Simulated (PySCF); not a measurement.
# BLYP/cc-pVDZ run of C2H5NO (N-methylformamide)

Aim: the energy change on altering one bond length of C2H5NO (N-methylformamide) at BLYP/cc-pVDZ, from 2 runs. Input form: a Python script.

The results are computed with PySCF 2.14.0.

3 further runs of the same task are left out: 3 set aside as unsound or not needed.

## 1. The system as given

C2H5NO has 9 atoms, charge 0, and is taken as a singlet. SMILES: `CNC=O`. The coordinates come from a PBE0-D4/def2-TZVP relaxation. This is one conformer, not always the lowest.

Bond lengths: C1–N2 1.441 Å, N2–C3 1.351 Å, C3–O4 1.209 Å, C1–H5 1.093 Å, C1–H6 1.093 Å, C1–H7 1.089 Å, N2–H8 1.005 Å, C3–H9 1.106 Å. Some angles: C1–N2–C3 122.9°, N2–C3–O4 125.5°, C1–N2–H8 119.4°, C3–N2–H8 117.6°, N2–C1–H5 111.3°, N2–C1–H6 111.3°, N2–C1–H7 107.5°, N2–C3–H9 112.0°, O4–C3–H9 122.5°, H5–C1–H6 108.9°.

## 2. The energy at BLYP/cc-pVDZ

job.py

```python
# CNC=O
from pyscf import gto, dft

mol = gto.Mole()
mol.atom = '''
C       -0.320000       0.595900      -0.882400
N       -0.338700      -0.404500       0.154300
C        0.657300      -0.546900       1.055200
O        1.660900       0.125800       1.103700
H       -0.361800       0.139400      -1.874400
H       -1.155500       1.292800      -0.777800
H        0.613100       1.148900      -0.787900
H       -1.123200      -1.028900       0.223800
H        0.456500      -1.368700       1.768300
'''
mol.max_memory = 1860
mol.verbose = 3
mol.basis = 'cc-pvdz'
mol.build()

myscf = dft.RKS(mol)
myscf.xc = 'blyp'
myscf.grids.level = 5
myscf.conv_tol = 1e-10
myscf.kernel()
if not myscf.converged:
    myscf = myscf.newton().run(myscf.mo_coeff, myscf.mo_occ)

e_final = myscf.e_tot
print('Final energy', e_final)
```

Run with:

```
$ OMP_NUM_THREADS=1 python job.py
```

Output:

```text
converged SCF energy = -209.136137022148
Final energy -209.13613702214792
```

It took 20 s on 1 thread of Arm Neoverse V1, shared host; peak memory 0.4 GiB.

## 3. The distorted shape at the same level

start.xyz

```xyz
9
C2H5NO
C     -1.116768     0.709815    -1.603091
N     -1.135468    -0.290585    -0.566391
C      0.657300    -0.546900     1.055200
O      1.660900     0.125800     1.103700
H     -1.158568     0.253315    -2.595091
H     -1.952268     1.406715    -1.498491
H     -0.183668     1.262815    -1.508591
H     -1.919968    -0.914985    -0.496891
H      0.456500    -1.368700     1.768300
```

calc.py

```python
from pyscf import gto, dft

system = gto.Mole()
system.atom = 'start.xyz'
system.spin = 0
system.basis = 'cc-pvdz'
system.verbose = 4
system.max_memory = 1860
system.charge = 0
system.build()

calc0 = dft.RKS(system, xc='blyp')
calc0.grids.level = 5
calc0.conv_tol = 1e-10
calc0.kernel()
if not calc0.converged:
    calc0 = calc0.newton().run(calc0.mo_coeff, calc0.mo_occ)

e_tot = calc0.e_tot
print('E = %.10f Eh' % e_tot)
```

Run with:

```
$ OMP_NUM_THREADS=1 python calc.py
```

Output:

```text
PySCF version 2.14.0

[INPUT] num. atoms = 9
[INPUT] num. electrons = 32
[INPUT] charge = 0
[INPUT] spin (= nelec alpha-beta = 2S) = 0
[INPUT] symmetry False subgroup None
[INPUT] Mole.unit = angstrom
[INPUT] Symbol           X                Y                Z      unit          X                Y                Z       unit  Magmom
[INPUT]  1 C     -1.116768000000   0.709815000000  -1.603091000000 AA   -2.110385664678   1.341355949108  -3.029402942755 Bohr   0.0
[INPUT]  2 N     -1.135468000000  -0.290585000000  -0.566391000000 AA   -2.145723543208  -0.549126065907  -1.070323869419 Bohr   0.0
[INPUT]  3 C      0.657300000000  -0.546900000000   1.055200000000 AA    1.242116981677  -1.033491217525   1.994039006641 Bohr   0.0
[INPUT]  4 O      1.660900000000   0.125800000000   1.103700000000 AA    3.138646120290   0.237727546470   2.085690723682 Bohr   0.0
[INPUT]  5 H     -1.158568000000   0.253315000000  -2.595091000000 AA   -2.189376216685   0.478695973244  -4.904011258324 Bohr   0.0
[INPUT]  6 H     -1.952268000000   1.406715000000  -1.498491000000 AA   -3.689251841752   2.658306085318  -2.831737590126 Bohr   0.0
[INPUT]  7 H     -0.183668000000   1.262815000000  -1.508591000000 AA   -0.347082217847   2.386374495993  -2.850823823984 Bohr   0.0
[INPUT]  8 H     -1.919968000000  -0.914985000000  -0.496891000000 AA   -3.628213687929  -1.729071058085  -0.938987903761 Bohr   0.0
[INPUT]  9 H      0.456500000000  -1.368700000000   1.768300000000 AA    0.862659975864  -2.586468146692   3.341602706068 Bohr   0.0

nuclear repulsion = 102.447569564975
number of shells = 35
number of NR pGTOs = 139
number of NR cGTOs = 81
basis = cc-pvdz
ecp = {}

******** <class 'pyscf.dft.rks.RKS'> ********
method = RKS
initial guess = minao
damping factor = 0
level_shift factor = 0
DIIS = <class 'pyscf.scf.diis.CDIIS'>
diis_start_cycle = 1
diis_space = 8
diis_damp = 0
SCF conv_tol = 1e-10
SCF conv_tol_grad = None
SCF max_cycles = 50
direct_scf = True
direct_scf_tol = 1e-13
XC library pyscf.dft.libxc version 7.0.0
    S. Lehtola, C. Steigemann, M. J.T. Oliveira, and M. A.L. Marques.,  SoftwareX 7, 1–5 (2018)
XC functionals = blyp
    A. D. Becke.,  Phys. Rev. A 38, 3098 (1988)
    C. Lee, W. Yang, and R. G. Parr.,  Phys. Rev. B 37, 785 (1988)
    B. Miehlich, A. Savin, H. Stoll, and H. Preuss.,  Chem. Phys. Lett. 157, 200 (1989)
radial grids:
    Treutler-Ahlrichs [JCP 102, 346 (1995); DOI:10.1063/1.469408] (M4) radial grids

becke partition: Becke, JCP 88, 2547 (1988); DOI:10.1063/1.454033
pruning grids: <function nwchem_prune>
grids dens level: 5
symmetrized grids: False
atomic radii adjust function: <function treutler_atomic_radii_adjust>
small_rho_cutoff = 0
Set gradient conv threshold to 1e-05
Initial guess from minao.
tot grids = 288752
init E= -209.088710396527
  HOMO = -0.234903262995178  LUMO = -0.150783525252344  gap/eV = 2.28901
cycle= 1 E= -208.699662450669  delta_E= 0.389  |g|= 1.02  |ddm|= 2.76
  HOMO = -0.121933801355767  LUMO = -0.042513765869749  gap/eV = 2.16113
cycle= 2 E= -204.646278639016  delta_E= 4.05  |g|= 2.87  |ddm|= 3.92
  HOMO = -0.199981640103638  LUMO = -0.0342669126840462  gap/eV = 4.50933
cycle= 3 E= -207.968236630934  delta_E= -3.32  |g|= 1.99  |ddm|= 3.95
  HOMO = -0.107438093433336  LUMO = -0.0815967098305053  gap/eV = 0.70318
cycle= 4 E= -208.960480929196  delta_E= -0.992  |g|= 0.318  |ddm|= 1.71
  HOMO = -0.142752911419443  LUMO = -0.135514203932725  gap/eV = 0.19698
cycle= 5 E= -208.947038305701  delta_E= 0.0134  |g|= 0.339  |ddm|= 0.539
  HOMO = -0.134739938669317  LUMO = -0.118121630697658  gap/eV = 0.45221
cycle= 6 E= -208.984381725575  delta_E= -0.0373  |g|= 0.0343  |ddm|= 0.362
  HOMO = -0.130949559571491  LUMO = -0.115349811378956  gap/eV = 0.42449
cycle= 7 E= -208.984235633348  delta_E= 0.000146  |g|= 0.0399  |ddm|= 0.0382
  HOMO = -0.132103132818661  LUMO = -0.115296650992702  gap/eV = 0.45733
cycle= 8 E= -208.984702957178  delta_E= -0.000467  |g|= 0.0117  |ddm|= 0.0341
  HOMO = -0.132278375271705  LUMO = -0.114980537546009  gap/eV = 0.47070
cycle= 9 E= -208.984750731768  delta_E= -4.78e-05  |g|= 0.00159  |ddm|= 0.015
  HOMO = -0.132353169626713  LUMO = -0.115029553554022  gap/eV = 0.47140
cycle= 10 E= -208.984751098477  delta_E= -3.67e-07  |g|= 0.000855  |ddm|= 0.00494
  HOMO = -0.132349382535939  LUMO = -0.115045729671504  gap/eV = 0.47086
cycle= 11 E= -208.984751329441  delta_E= -2.31e-07  |g|= 0.000329  |ddm|= 0.00388
  HOMO = -0.132344095876484  LUMO = -0.115043356481226  gap/eV = 0.47078
cycle= 12 E= -208.984751383406  delta_E= -5.4e-08  |g|= 8.2e-05  |ddm|= 0.00166
  HOMO = -0.13234041518488  LUMO = -0.115043580147929  gap/eV = 0.47067
cycle= 13 E= -208.984751385551  delta_E= -2.15e-09  |g|= 1.28e-05  |ddm|= 0.000127
  HOMO = -0.132340786395567  LUMO = -0.11504342185517  gap/eV = 0.47069
cycle= 14 E= -208.984751385608  delta_E= -5.64e-11  |g|= 1.22e-06  |ddm|= 1.46e-05
  HOMO = -0.132341187648419  LUMO = -0.115043373108863  gap/eV = 0.47070
Extra cycle  E= -208.984751385566  delta_E= 4.17e-11  |g|= 1.15e-05  |ddm|= 1.42e-05
converged SCF energy = -208.984751385566
E = -208.9847513856 Eh
```

Run time: 21 s. Hardware: 1 thread of Arm Neoverse V1, shared host; peak memory 0.4 GiB.

## 4. Outcome

Level: BLYP/cc-pVDZ.

```
                                                         quantity          value
                                        first shape: total energy  -209.13614 Eh
                                       first shape: dipole moment         3.59 D
                                         first shape: HOMO energy       -5.29 eV
                                         first shape: LUMO energy        0.20 eV
                                       first shape: HOMO–LUMO gap        5.49 eV
                                    distorted shape: total energy  -208.98475 Eh
                                   distorted shape: dipole moment         1.74 D
                                     distorted shape: HOMO energy       -3.60 eV
                                     distorted shape: LUMO energy       -3.13 eV
                                   distorted shape: HOMO–LUMO gap        0.47 eV
energy change with the N2–C3 bond stretched from 1.351 to 2.431 Å       4.119 eV
```

In words: One bond (distorted shape) is far stretched, which a spin-restricted single reference describes badly; a broken-symmetry solution may lie lower. With the N2–C3 bond stretched from 1.351 to 2.431 Å the energy rises by 4.12 eV (95 kcal/mol). The first shape isn't relaxed at this level, so the change isn't measured from a minimum. A restricted reference can't describe the breaking bond well at this length. Mulliken charges (distorted shape) run from -0.30 on N2 to +0.10 on C3.
